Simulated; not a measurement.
Zr (hcp (Mg type)): measured values beside static-lattice DFT from the program (plane waves, PAW), each functional on its own relaxed cell.

Basis and source of the measured values:
- V: static lattice; 0 K; as given in K. Lejaeghere, V. Van Speybroeck, G. Van Oost et al., Critical reviews in solid state and materials sciences (2013), arXiv:1204.2733
- B₀: static lattice; 0 K; zero-point energy and finite temperature contributions removed; sources disagree; as given in Vázquez-Parga, Fernández-Martínez, Viñes, J. Chem. Theory Comput. (2023), doi:10.1021/acs.jctc.3c00612
- C11, C12, C13, C33, C44: 0 K or low temperature; 4 K; as given in Emmanuel Clouet, Physical Review B (2012), arXiv:1210.1082

| quantity | measured | LDA | PBE | PBE+D3(BJ) | PBEsol | r²SCAN | r²SCAN+D4 |
|---|---|---|---|---|---|---|---|
| V (Å³/atom) | 23.18 | 21.77 | 23.38 | 22.44 | 22.46 | 23.51 | 23.41 |
| B₀ (GPa) | 95.9 | 101 | 93.0 | 97.0 | 97.6 | 95.2 | 95.7 |
| C11 (GPa) | 155 | 128 | 135 | 138 | 135 | 146 | 147 |
| C12 (GPa) | 67.2 | 89.7 | 72.6 | 77.3 | 79.2 | 71.0 | 71.5 |
| C13 (GPa) | 64.6 | 81.0 | 66.0 | 70.2 | 72.7 | 62.8 | 63.2 |
| C33 (GPa) | 172 | 176 | 164 | 174 | 172 | 169 | 170 |
| C44 (GPa) | 36.3 | 18.0 | 25.4 | 24.1 | 22.5 | 31.5 | 31.4 |

Errors where the measurement is reduced to the static lattice: V: LDA -6.1 %, PBE 0.9 %, PBE+D3(BJ) -3.2 %, PBEsol -3.1 %, r²SCAN+D4 1.0 %.

Where the basis is not the static lattice, differences also hold thermal and zero-point effects, which the calculations leave out.

All cells were relaxed under the symmetry of their starts (and spin orders); stability against distortions was not tested throughout. Rows with no word on spin ran without spin polarisation. Scalar-relativistic: spin–orbit coupling is off unless named, which matters more the heavier the elements.

Potentials: the later of the program's two PAW sets.

The program is a plane-wave DFT code.
